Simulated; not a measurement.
# BSiN (triplet): PBE, r2SCAN, PBE0, B3LYP, r2SCAN0 over vertical spin and charge gaps and displaced geometries, cc-pVDZ, part 2 of 3

Gaussian basis; cc-pVDZ, all electrons in the functionals. The steps go on from the part before.

**17. PBE0, charge 0, singlet**

File in.yaml:

```yaml
crystal:
  periodic: [false, false, false]
  atoms:
    - {symbol: B, position_ang: [0.000000, 0.000000, -1.407767]}
    - {symbol: N, position_ang: [0.000000, 0.000000, -0.133267]}
    - {symbol: Si, position_ang: [0.000000, 0.000000, 1.541033]}
basis:
  gaussian: {orbitals: cc-pVDZ}
hamiltonian: {xc: {name: PBE0}}
output: {forces: true, orbitals: {seedname: orbitals}}
```

Run with:

```console
$ dft run in.yaml --threads 1 --pin off --events-out ev --progress --plain --max-ram 2393MiB
```

The log of the run, cut to the lines that bear on the results:

```text
Functional definition: PBE0
  name "PBE0"
  cite "Adamo & Barone, J. Chem. Phys. 110, 6158 (1999) doi:10.1063/1.478522"
  cite "Perdew, Burke & Ernzerhof, Phys. Rev. Lett. 77, 3865 (1996) doi:10.1103/PhysRevLett.77.3865"
  parent pbe
[...]
454 factors; integrals over basis functions are off by at most 1.2e-3 eV
[...]
reference -10034.84960704 eV, -368.7739211933 hartree; 13, 13 occupied and 33, 33 virtual orbitals, 454 factors
Total energy: -10034.84960704 eV, -368.7739211933 hartree
Atom 0 at     0.000000     0.000000    -1.407767 Å, force     0.000000    -0.000000    -5.995277 eV/Å
Atom 1 at     0.000000     0.000000    -0.133267 Å, force    -0.000000     0.000000     8.849992 eV/Å
Atom 2 at     0.000000     0.000000     1.541033 Å, force     0.000000    -0.000000    -2.854715 eV/Å
Dipole moment:    -0.000000     0.000000     1.385227 e Å
```

Run time: 1.1 s. Hardware: 1 thread of Intel Xeon Platinum 8259CL at 2.50GHz, shared host.

From charge 0, triplet: -48.8 kJ/mol.

**18. PBE0, charge 0, quintet**

in.yaml: that of step 17 with these lines changed.

```diff
@@ -8,3 +8,4 @@
   gaussian: {orbitals: cc-pVDZ}
+magnetization: {spin_polarized: true, initial_magnetization: 4}
 hamiltonian: {xc: {name: PBE0}}
-output: {forces: true, orbitals: {seedname: orbitals}}
+output: {orbitals: {seedname: orbitals}}
```

Same command.

The log of the run, cut to the lines that bear on the results:

```text
Functional definition: PBE0
  name "PBE0"
  cite "Adamo & Barone, J. Chem. Phys. 110, 6158 (1999) doi:10.1063/1.478522"
  cite "Perdew, Burke & Ernzerhof, Phys. Rev. Lett. 77, 3865 (1996) doi:10.1103/PhysRevLett.77.3865"
  parent pbe
[...]
454 factors; integrals over basis functions are off by at most 1.2e-3 eV
[...]
mean field -10031.35815577 eV, -368.6456127257 hartree, gradient 1.7e-5 eV, S^2 6.037158; 0 other end points of the search recorded, 0 dependent functions left out
reference -10031.35817947 eV, -368.6456135968 hartree; 15, 11 occupied and 31, 35 virtual orbitals, 454 factors
Total energy: -10031.35817947 eV, -368.6456135968 hartree
```

It took 1.5 s on 1 thread of Intel Xeon Platinum 8259CL at 2.50GHz, shared host.

From the report: ⟨S²⟩ of the determinant 6.037 (pure quintet: 6.00).

From charge 0, triplet: +288.1 kJ/mol.

Orbitals, density, ELF and potential are computed afterwards from the orbital file.

Frontier orbitals at PBE0/cc-pVDZ (alpha spin), with the share of their density that lies nearest to each atom:

```tsv
orbital	energy (eV)	lies on
HOMO-1	-5.40	Si3 76 %; B1 16 %; N2 8 %
HOMO	-5.40	Si3 76 %; B1 16 %; N2 8 %
LUMO	0.14	B1 58 %; N2 30 %; Si3 11 %
```

ELF in a plane through or near 3 of the atoms.

Ten even steps from ' ' (0.00) to '@' (0.94):
```
                                    ......              
                                  ..--====::..          
            ........              ::==****++--..        
          ::------::::::....    ..--**##%%##++--..      
        ..--====--------::::....::==**%%%%##**--..      
      ..--++****++++++++++==------++##%%@@%%**==..      
      --**##%%##******######**++==++++**%%%%**==..      
    ..++%%@@@@%%++==##%%%%%%%%%%**--....::****--..      
    ::**%%@@@@**::..++@@%%**##%%**..==++::--==::..      
    ::##@@@@@@++++%%::@@++..==%%**..%%%%++::--::        
    --##@@@@@@==++@@::@@++::++%%**..####++..--::        
    ::**%%@@@@**..  ++@@%%++##%%**..++**::--==::..      
    ..++%%@@@@##++==**%%%%%%%%##**::....--****--..      
      --**##%%##**++**######**++==++++**##%%**==..      
      ..--++****++++++++++==------++##%%@@%%**==..      
        ..--====--------::::....::==**%%%%##**--..      
          ::------::::::....    ..--**##%%##++--..      
            ........              ::==****++--..        
                                  ..--====::..          
                                    ......              
```
The map spans 8.3 Å across and 5.2 Å up, centred on the molecule. Atoms in the plane (x, y in Å): B1 (-1.4, 0.0), N2 (-0.1, 0.0), Si3 (1.5, 0.0).

log10 of the density (e/Å³) in the same plane.

Values, 10 rows by 14 columns:
```
-4.0 -4.0 -3.6 -3.3 -3.1 -3.1 -3.3 -3.0 -2.6 -2.4 -2.4 -2.7 -3.2 -3.8
-4.0 -3.5 -2.9 -2.5 -2.2 -2.2 -2.2 -2.1 -1.9 -1.7 -1.7 -2.1 -2.6 -3.2
-3.8 -3.0 -2.4 -1.9 -1.6 -1.5 -1.4 -1.5 -1.4 -1.2 -1.2 -1.6 -2.2 -2.9
-3.4 -2.6 -1.9 -1.2 -0.8 -0.6 -0.5 -0.5 -0.7 -0.6 -0.6 -1.1 -1.9 -2.6
-3.2 -2.3 -1.5 -0.7  0.1  0.0  0.4  0.4 -0.1  0.8  0.4 -0.9 -1.7 -2.5
-3.1 -2.3 -1.4 -0.6  1.0  0.4  0.8  0.8  0.0  1.5  1.0 -0.8 -1.7 -2.5
-3.2 -2.4 -1.7 -0.9 -0.4 -0.3  0.0  0.0 -0.4 -0.3 -0.4 -0.9 -1.8 -2.5
-3.6 -2.8 -2.1 -1.6 -1.1 -1.0 -1.0 -1.0 -1.0 -0.8 -0.8 -1.3 -2.0 -2.7
-3.9 -3.2 -2.6 -2.1 -1.8 -1.7 -1.7 -1.7 -1.6 -1.4 -1.4 -1.8 -2.3 -3.0
-4.0 -3.8 -3.2 -2.9 -2.7 -2.7 -2.7 -2.6 -2.3 -2.1 -2.1 -2.4 -2.9 -3.5
```
The map spans 8.3 Å across and 5.2 Å up, centred on the molecule. Atoms in the plane (x, y in Å): B1 (-1.4, 0.0), N2 (-0.1, 0.0), Si3 (1.5, 0.0).

On the surface of density 0.002 e/bohr³ the electrostatic potential runs from -0.54 V near N2 to 1.83 V near Si3.

The spin density lies nearest to Si3 61 %; B1 33 %.

**19. PBE0, charge 1, doublet**

in.yaml: that of step 18 with these lines changed.

```diff
@@ -8,3 +8,4 @@
   gaussian: {orbitals: cc-pVDZ}
-magnetization: {spin_polarized: true, initial_magnetization: 4}
+total_charge: 1
+magnetization: {spin_polarized: true, initial_magnetization: 1}
 hamiltonian: {xc: {name: PBE0}}
```

Launched as before.

The log of the run, cut to the lines that bear on the results:

```text
Functional definition: PBE0
  name "PBE0"
  cite "Adamo & Barone, J. Chem. Phys. 110, 6158 (1999) doi:10.1063/1.478522"
  cite "Perdew, Burke & Ernzerhof, Phys. Rev. Lett. 77, 3865 (1996) doi:10.1103/PhysRevLett.77.3865"
  parent pbe
[...]
454 factors; integrals over basis functions are off by at most 1.2e-3 eV
[...]
mean field -10027.48457815 eV, -368.5032613739 hartree, gradient 4.5e-5 eV, S^2 0.760654; 0 other end points of the search recorded, 0 dependent functions left out
reference -10027.48460173 eV, -368.5032622403 hartree; 13, 12 occupied and 33, 34 virtual orbitals, 454 factors
Total energy: -10027.48460173 eV, -368.5032622403 hartree
```

Wall time 1.4 s (1 thread of Intel Xeon Platinum 8259CL at 2.50GHz, shared host).

From the report: ⟨S²⟩ of the determinant 0.761 (pure doublet: 0.75).

From charge 0, triplet: +661.8 kJ/mol.

**20. PBE0, charge 1, quartet**

in.yaml: that of step 19 with these lines changed.

```diff
@@ -9,3 +9,3 @@
 total_charge: 1
-magnetization: {spin_polarized: true, initial_magnetization: 1}
+magnetization: {spin_polarized: true, initial_magnetization: 3}
 hamiltonian: {xc: {name: PBE0}}
```

The command is unchanged.

The log of the run, cut to the lines that bear on the results:

```text
Functional definition: PBE0
  name "PBE0"
  cite "Adamo & Barone, J. Chem. Phys. 110, 6158 (1999) doi:10.1063/1.478522"
  cite "Perdew, Burke & Ernzerhof, Phys. Rev. Lett. 77, 3865 (1996) doi:10.1103/PhysRevLett.77.3865"
  parent pbe
[...]
454 factors; integrals over basis functions are off by at most 1.2e-3 eV
[...]
mean field -10023.68421668 eV, -368.3636006658 hartree, gradient 3.5e-5 eV, S^2 3.769621; 2 other end points of the search recorded, 0 dependent functions left out
reference -10023.68424230 eV, -368.3636016072 hartree; 14, 11 occupied and 32, 35 virtual orbitals, 454 factors
Total energy: -10023.68424230 eV, -368.3636016072 hartree
```

Run time: 1.9 s. Hardware: 1 thread of Intel Xeon Platinum 8259CL at 2.50GHz, shared host.

From the report: ⟨S²⟩ of the determinant 3.770 (pure quartet: 3.75).

From charge 0, triplet: +1028.5 kJ/mol.

The fields below are evaluated on a grid from the run's orbitals.

Frontier orbitals at PBE0/cc-pVDZ (alpha spin), with the share of their density that lies nearest to each atom:

```tsv
orbital	energy (eV)	lies on
HOMO	-11.98	Si3 77 %; B1 14 %; N2 9 %
LUMO	-9.90	Si3 78 %; B1 15 %; N2 8 %
```

ELF in a plane through or near 3 of the atoms.

Ten even steps from ' ' (0.00) to '@' (0.98):
```
                                    ......              
                                  ..--++++--..          
              ..                  ::++##%%##++::        
          ..::--::::........    ..--##%%@@@@%%++..      
        ..--====--------::::......==##@@@@@@%%**::      
      ..--**##**++==++++++==------++%%@@@@@@@@##--      
      --##%%%%##******######**++++**##%%@@@@@@%%==..    
    ..++%%@@@@%%**++##%%%%%%####**--....--@@%%##--..    
    ::##@@@@@@**::..++%%##**##%%**..--++::++##++::      
    ::%%@@@@@@++++##::%%++..==%%**..##%%==--**==::      
    ::%%@@@@@@++++@@::%%++::==%%++..####++--++==::      
    ::##@@@@@@**..  ++%%##++**%%**..==**::++##++::      
    ..++%%@@@@%%++==**%%%%%%####**--::::==%%%%##--..    
      --**%%%%##**++**######**++++**####@@@@@@%%==..    
      ..--**##**++==++++++==------++%%@@@@@@@@##--      
        ..::====--------::::......==##@@@@@@%%**::      
          ..::--::::........    ..--##%%@@@@%%++..      
              ..                  ::++##%%##++::        
                                  ..--++++--..          
                                    ......              
```
The map spans 8.3 Å across and 5.2 Å up, centred on the molecule. Atoms in the plane (x, y in Å): B1 (-1.4, 0.0), N2 (-0.1, 0.0), Si3 (1.5, 0.0).

On the surface of density 0.002 e/bohr³ the electrostatic potential runs from 4.86 V near N2 to 8.81 V near Si3.

The spin density lies nearest to Si3 56 %; B1 38 %.

**21. PBE0, displaced geometry v1**

File in.yaml:

```yaml
crystal:
  periodic: [false, false, false]
  atoms:
    - {symbol: B, position_ang: [-0.015433, -0.009008, -1.386127]}
    - {symbol: N, position_ang: [-0.016266, -0.025151, -0.122780]}
    - {symbol: Si, position_ang: [0.031698, 0.034159, 1.508907]}
basis:
  gaussian: {orbitals: cc-pVDZ}
magnetization: {spin_polarized: true, initial_magnetization: 2}
hamiltonian: {xc: {name: PBE0}}
output: {forces: true, orbitals: {seedname: orbitals}}
```

Launched as before.

The log of the run:

```text
Functional definition: PBE0
  name "PBE0"
  cite "Adamo & Barone, J. Chem. Phys. 110, 6158 (1999) doi:10.1063/1.478522"
  cite "Perdew, Burke & Ernzerhof, Phys. Rev. Lett. 77, 3865 (1996) doi:10.1103/PhysRevLett.77.3865"
  parent pbe
  parameter a = 0.25
  parameter kappa = 0.804
  parameter beta = 0.06672455060314922
  exchange = (1 - a)*pbe_x(kappa = kappa, mu = beta*pi^2/3) + a*exact_x
  correlation = pbe_c(beta = beta)
454 factors; integrals over basis functions are off by at most 1.2e-3 eV
mean field evaluation 1: about -10026.8017 eV, gradient 4.1e1 eV
mean field evaluation 2: about -10002.3581 eV, gradient 7.6e1 eV
mean field evaluation 4: about -10034.1847 eV, gradient 7.3e-1 eV
mean field evaluation 8: about -10034.2665 eV, gradient 1.3e-1 eV
mean field evaluation 16: about -10034.2668 eV, gradient 5.9e-5 eV
mean field evaluation 32: about -10034.2668 eV, gradient 1.9e-8 eV
mean field -10034.26679777 eV, -368.7525033478 hartree, gradient 4.4e-10 eV, S^2 2.029541; 1 other end points of the search recorded, 0 dependent functions left out
the calculation of the forces begins
reference -10034.26682041 eV, -368.7525041799 hartree; 14, 12 occupied and 32, 34 virtual orbitals, 454 factors
Total energy: -10034.26682041 eV, -368.7525041799 hartree
Atom 0 at    -0.015433    -0.009008    -1.386127 Å, force    -0.015361    -0.004300    -1.778495 eV/Å
Atom 1 at    -0.016266    -0.025151    -0.122780 Å, force    -0.038184    -0.056816    -0.478551 eV/Å
Atom 2 at     0.031698     0.034159     1.508907 Å, force     0.053545     0.061116     2.257046 eV/Å
Dipole moment:     0.001041     0.003991    -0.195636 e Å
```

It took 6.5 s on 1 thread of Intel Xeon Platinum 8259CL at 2.50GHz, shared host.

From the report: ⟨S²⟩ of the determinant 2.030 (pure triplet: 2.00).

From charge 0, triplet: +7.4 kJ/mol.

**22. PBE0, displaced geometry v2**

File in.yaml:

```yaml
crystal:
  periodic: [false, false, false]
  atoms:
    - {symbol: B, position_ang: [0.084376, 0.005225, -1.412769]}
    - {symbol: N, position_ang: [-0.080498, 0.013599, -0.126675]}
    - {symbol: Si, position_ang: [-0.003878, -0.018825, 1.539444]}
basis:
  gaussian: {orbitals: cc-pVDZ}
magnetization: {spin_polarized: true, initial_magnetization: 2}
hamiltonian: {xc: {name: PBE0}}
output: {forces: true, orbitals: {seedname: orbitals}}
```

The command is unchanged.

The log of the run:

```text
Functional definition: PBE0
  name "PBE0"
  cite "Adamo & Barone, J. Chem. Phys. 110, 6158 (1999) doi:10.1063/1.478522"
  cite "Perdew, Burke & Ernzerhof, Phys. Rev. Lett. 77, 3865 (1996) doi:10.1103/PhysRevLett.77.3865"
  parent pbe
  parameter a = 0.25
  parameter kappa = 0.804
  parameter beta = 0.06672455060314922
  exchange = (1 - a)*pbe_x(kappa = kappa, mu = beta*pi^2/3) + a*exact_x
  correlation = pbe_c(beta = beta)
454 factors; integrals over basis functions are off by at most 1.1e-3 eV
mean field evaluation 1: about -10026.9953 eV, gradient 4.1e1 eV
mean field evaluation 2: about -10000.0981 eV, gradient 7.7e1 eV
mean field evaluation 4: about -10034.2458 eV, gradient 9.3e-1 eV
mean field evaluation 8: about -10034.3292 eV, gradient 1.0e-1 eV
mean field evaluation 16: about -10034.3295 eV, gradient 1.1e-4 eV
mean field evaluation 32: about -10034.3226 eV, gradient 7.5e-2 eV
mean field -10034.32952330 eV, -368.7548084686 hartree, gradient 8.7e-9 eV, S^2 2.033182; 1 other end points of the search recorded, 0 dependent functions left out
the calculation of the forces begins
reference -10034.32954613 eV, -368.7548093075 hartree; 14, 12 occupied and 32, 34 virtual orbitals, 454 factors
Total energy: -10034.32954613 eV, -368.7548093075 hartree
Atom 0 at     0.084376     0.005225    -1.412769 Å, force    -0.161670     0.016225     0.625261 eV/Å
Atom 1 at    -0.080498     0.013599    -0.126675 Å, force     0.183248    -0.008111    -1.524294 eV/Å
Atom 2 at    -0.003878    -0.018825     1.539444 Å, force    -0.021577    -0.008114     0.899033 eV/Å
Dipole moment:     0.034105    -0.002931    -0.170933 e Å
```

Wall time 4.2 s (1 thread of Intel Xeon Platinum 8259CL at 2.50GHz, shared host).

From the report: ⟨S²⟩ of the determinant 2.033 (pure triplet: 2.00).

From charge 0, triplet: +1.4 kJ/mol.

**23. B3LYP, charge 0, triplet**

File in.yaml:

```yaml
crystal:
  periodic: [false, false, false]
  atoms:
    - {symbol: B, position_ang: [0.000000, 0.000000, -1.407767]}
    - {symbol: N, position_ang: [0.000000, 0.000000, -0.133267]}
    - {symbol: Si, position_ang: [0.000000, 0.000000, 1.541033]}
basis:
  gaussian: {orbitals: cc-pVDZ}
magnetization: {spin_polarized: true, initial_magnetization: 2}
hamiltonian: {xc: {name: B3LYP}}
```

Launched as before.

The log of the run, cut to the lines that bear on the results:

```text
Functional definition: B3LYP
  name "B3LYP"
  cite "Stephens, Devlin, Chabalowski & Frisch, J. Phys. Chem. 98, 11623 (1994) doi:10.1021/j100096a001"
  cite "Becke, Phys. Rev. A 38, 3098 (1988) doi:10.1103/PhysRevA.38.3098"
  cite "Lee, Yang & Parr, Phys. Rev. B 37, 785 (1988) doi:10.1103/PhysRevB.37.785"
  cite "Vosko, Wilk & Nusair, Can. J. Phys. 58, 1200 (1980) doi:10.1139/p80-159"
[...]
454 factors; integrals over basis functions are off by at most 1.2e-3 eV
[...]
mean field -10040.94536676 eV, -368.9979362311 hartree, gradient 8.2e-5 eV, S^2 2.019894; 1 other end points of the search recorded, 0 dependent functions left out
reference -10040.94555878 eV, -368.9979432879 hartree; 14, 12 occupied and 32, 34 virtual orbitals, 454 factors
Total energy: -10040.94555878 eV, -368.9979432879 hartree
```

It took 2.1 s on 1 thread of Intel Xeon Platinum 8259CL at 2.50GHz, shared host.

From the report: ⟨S²⟩ of the determinant 2.020 (pure triplet: 2.00).

**24. B3LYP, charge 0, singlet**

in.yaml: that of step 23 with these lines changed.

```diff
@@ -8,3 +8,2 @@
   gaussian: {orbitals: cc-pVDZ}
-magnetization: {spin_polarized: true, initial_magnetization: 2}
 hamiltonian: {xc: {name: B3LYP}}
```

Same command.

The log of the run, cut to the lines that bear on the results:

```text
Functional definition: B3LYP
  name "B3LYP"
  cite "Stephens, Devlin, Chabalowski & Frisch, J. Phys. Chem. 98, 11623 (1994) doi:10.1021/j100096a001"
  cite "Becke, Phys. Rev. A 38, 3098 (1988) doi:10.1103/PhysRevA.38.3098"
  cite "Lee, Yang & Parr, Phys. Rev. B 37, 785 (1988) doi:10.1103/PhysRevB.37.785"
  cite "Vosko, Wilk & Nusair, Can. J. Phys. 58, 1200 (1980) doi:10.1139/p80-159"
[...]
454 factors; integrals over basis functions are off by at most 1.2e-3 eV
[...]
mean field -10041.67336529 eV, -369.0246896836 hartree, gradient 4.7e-5 eV, S^2 0.000000; 5 other end points of the search recorded, 0 dependent functions left out
reference -10041.67355281 eV, -369.0246965750 hartree; 13, 13 occupied and 33, 33 virtual orbitals, 454 factors
Total energy: -10041.67355281 eV, -369.0246965750 hartree
```

Run time: 1.9 s. Hardware: 1 thread of Intel Xeon Platinum 8259CL at 2.50GHz, shared host.

From charge 0, triplet: -70.2 kJ/mol.

**25. B3LYP, charge 0, quintet**

in.yaml: that of step 24 with these lines changed.

```diff
@@ -8,2 +8,3 @@
   gaussian: {orbitals: cc-pVDZ}
+magnetization: {spin_polarized: true, initial_magnetization: 4}
 hamiltonian: {xc: {name: B3LYP}}
```

Same command.

The log of the run, cut to the lines that bear on the results:

```text
Functional definition: B3LYP
  name "B3LYP"
  cite "Stephens, Devlin, Chabalowski & Frisch, J. Phys. Chem. 98, 11623 (1994) doi:10.1021/j100096a001"
  cite "Becke, Phys. Rev. A 38, 3098 (1988) doi:10.1103/PhysRevA.38.3098"
  cite "Lee, Yang & Parr, Phys. Rev. B 37, 785 (1988) doi:10.1103/PhysRevB.37.785"
  cite "Vosko, Wilk & Nusair, Can. J. Phys. 58, 1200 (1980) doi:10.1139/p80-159"
[...]
454 factors; integrals over basis functions are off by at most 1.2e-3 eV
[...]
mean field -10037.61907402 eV, -368.8756972278 hartree, gradient 4.3e-5 eV, S^2 6.023380; 1 other end points of the search recorded, 0 dependent functions left out
reference -10037.61926265 eV, -368.8757041596 hartree; 15, 11 occupied and 31, 35 virtual orbitals, 454 factors
Total energy: -10037.61926265 eV, -368.8757041596 hartree
```

Run time: 1.7 s. Hardware: 1 thread of Intel Xeon Platinum 8259CL at 2.50GHz, shared host.

From the report: ⟨S²⟩ of the determinant 6.023 (pure quintet: 6.00).

From charge 0, triplet: +320.9 kJ/mol.

**26. B3LYP, charge 1, doublet**

in.yaml: that of step 25 with these lines changed.

```diff
@@ -8,3 +8,4 @@
   gaussian: {orbitals: cc-pVDZ}
-magnetization: {spin_polarized: true, initial_magnetization: 4}
+total_charge: 1
+magnetization: {spin_polarized: true, initial_magnetization: 1}
 hamiltonian: {xc: {name: B3LYP}}
```

Launched as before.

The log of the run, cut to the lines that bear on the results:

```text
Functional definition: B3LYP
  name "B3LYP"
  cite "Stephens, Devlin, Chabalowski & Frisch, J. Phys. Chem. 98, 11623 (1994) doi:10.1021/j100096a001"
  cite "Becke, Phys. Rev. A 38, 3098 (1988) doi:10.1103/PhysRevA.38.3098"
  cite "Lee, Yang & Parr, Phys. Rev. B 37, 785 (1988) doi:10.1103/PhysRevB.37.785"
  cite "Vosko, Wilk & Nusair, Can. J. Phys. 58, 1200 (1980) doi:10.1139/p80-159"
[...]
454 factors; integrals over basis functions are off by at most 1.2e-3 eV
[...]
mean field -10034.17572349 eV, -368.7491564296 hartree, gradient 1.1e-5 eV, S^2 0.756722; 0 other end points of the search recorded, 0 dependent functions left out
reference -10034.17592077 eV, -368.7491636794 hartree; 13, 12 occupied and 33, 34 virtual orbitals, 454 factors
Total energy: -10034.17592077 eV, -368.7491636794 hartree
```

Wall time 1.4 s (1 thread of Intel Xeon Platinum 8259CL at 2.50GHz, shared host).

From the report: ⟨S²⟩ of the determinant 0.757 (pure doublet: 0.75).

From charge 0, triplet: +653.2 kJ/mol.

**27. B3LYP, charge 1, quartet**

in.yaml: that of step 26 with these lines changed.

```diff
@@ -9,3 +9,3 @@
 total_charge: 1
-magnetization: {spin_polarized: true, initial_magnetization: 1}
+magnetization: {spin_polarized: true, initial_magnetization: 3}
 hamiltonian: {xc: {name: B3LYP}}
```

Launched as before.

The log of the run, cut to the lines that bear on the results:

```text
Functional definition: B3LYP
  name "B3LYP"
  cite "Stephens, Devlin, Chabalowski & Frisch, J. Phys. Chem. 98, 11623 (1994) doi:10.1021/j100096a001"
  cite "Becke, Phys. Rev. A 38, 3098 (1988) doi:10.1103/PhysRevA.38.3098"
  cite "Lee, Yang & Parr, Phys. Rev. B 37, 785 (1988) doi:10.1103/PhysRevB.37.785"
  cite "Vosko, Wilk & Nusair, Can. J. Phys. 58, 1200 (1980) doi:10.1139/p80-159"
[...]
454 factors; integrals over basis functions are off by at most 1.2e-3 eV
[...]
mean field -10030.12779542 eV, -368.6003978170 hartree, gradient 2.0e-5 eV, S^2 3.762441; 3 other end points of the search recorded, 0 dependent functions left out
reference -10030.12799814 eV, -368.6004052667 hartree; 14, 11 occupied and 32, 35 virtual orbitals, 454 factors
Total energy: -10030.12799814 eV, -368.6004052667 hartree
```

It took 2.4 s on 1 thread of Intel Xeon Platinum 8259CL at 2.50GHz, shared host.

From the report: ⟨S²⟩ of the determinant 3.762 (pure quartet: 3.75).

From charge 0, triplet: +1043.7 kJ/mol.

**28. B3LYP, displaced geometry v1**

File in.yaml:

```yaml
crystal:
  periodic: [false, false, false]
  atoms:
    - {symbol: B, position_ang: [-0.015433, -0.009008, -1.386127]}
    - {symbol: N, position_ang: [-0.016266, -0.025151, -0.122780]}
    - {symbol: Si, position_ang: [0.031698, 0.034159, 1.508907]}
basis:
  gaussian: {orbitals: cc-pVDZ}
magnetization: {spin_polarized: true, initial_magnetization: 2}
hamiltonian: {xc: {name: B3LYP}}
```

Same command.

The log of the run, cut to the lines that bear on the results:

```text
Functional definition: B3LYP
  name "B3LYP"
  cite "Stephens, Devlin, Chabalowski & Frisch, J. Phys. Chem. 98, 11623 (1994) doi:10.1021/j100096a001"
  cite "Becke, Phys. Rev. A 38, 3098 (1988) doi:10.1103/PhysRevA.38.3098"
  cite "Lee, Yang & Parr, Phys. Rev. B 37, 785 (1988) doi:10.1103/PhysRevB.37.785"
  cite "Vosko, Wilk & Nusair, Can. J. Phys. 58, 1200 (1980) doi:10.1139/p80-159"
[...]
454 factors; integrals over basis functions are off by at most 1.2e-3 eV
[...]
mean field -10040.86193315 eV, -368.9948701026 hartree, gradient 4.4e-6 eV, S^2 2.019116; 4 other end points of the search recorded, 0 dependent functions left out
reference -10040.86212425 eV, -368.9948771255 hartree; 14, 12 occupied and 32, 34 virtual orbitals, 454 factors
Total energy: -10040.86212425 eV, -368.9948771255 hartree
```

Wall time 7.5 s (1 thread of Intel Xeon Platinum 8259CL at 2.50GHz, shared host).

From the report: ⟨S²⟩ of the determinant 2.019 (pure triplet: 2.00).

From charge 0, triplet: +8.1 kJ/mol.

(Continued in part 3 of 3.)
